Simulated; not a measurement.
# Data sheet: Mg$_{2}$Si (DFT)

Mg2Si:
```
Mg2Si
1.0
    0.00000     3.16855     3.16855
    3.16855     0.00000     3.16855
    3.16855     3.16855     0.00000
Si Mg
1 2
Direct
  0.00000   0.00000   0.00000
  0.25000   0.25000   0.25000
  0.75000   0.75000   0.75000
```

Space group Fm-3m (No. 225), fluorite or antifluorite type; conventional cell a = b = c = 6.3371 Å, α = β = γ = 90.00°.

Method: DFT-HSE06 with PAW potentials. Geometry: relaxed at this level of theory. Other levels are named where they apply.

Cell and energy:

```json
{
 "volume_per_atom": "21.21 Å³",
 "density": "2.00 g/cm³"
}
```

Electronic structure:

```json
{
 "band_gap": "0.56 eV (indirect)",
 "valence_band_maximum": "at Γ",
 "conduction_band_minimum": "at X (3 equivalent valleys)",
 "smallest_direct_gap_on_the_standard_path": "2.54 eV"
}
```

Mechanics:

```json
{
 "Bulk modulus (Birch–Murnaghan fit)": "58.1 GPa",
 "Pressure derivative B′": "3.9"
}
```

Charges:

```json
{
  "bader_charges": "Si -3.07, Mg +1.53 e"
}
```

Measured values beside these (the calculation is for a static lattice, so differences also hold thermal and zero-point effects unless the basis says static lattice):

| quantity | measured | HSE06 | basis and source |
|---|---|---|---|
| gap (eV) | 0.77 | 0.56 | indirect, Γ–X; temperature not stated; as given in Byungki Ryu, Sungjin Park, Eun-Ae Choi et al., Journal of the Korean Physical Society (2019), arXiv:1905.06140 |
| B₀ (GPa) | 55.0 | 58.1 | temperature not stated; sources disagree; as given in M. Råsander, M. A. Moram, The Journal of Chemical Physics (2015), arXiv:1505.02379 |

The HSE06 relaxation kept the symmetry of its start. The hybrid was solved on a coarse mesh, the path and, where they were found, the r²SCAN edge points; its band edges are the extreme levels among these.

Potentials: the later of the program's two PAW sets.
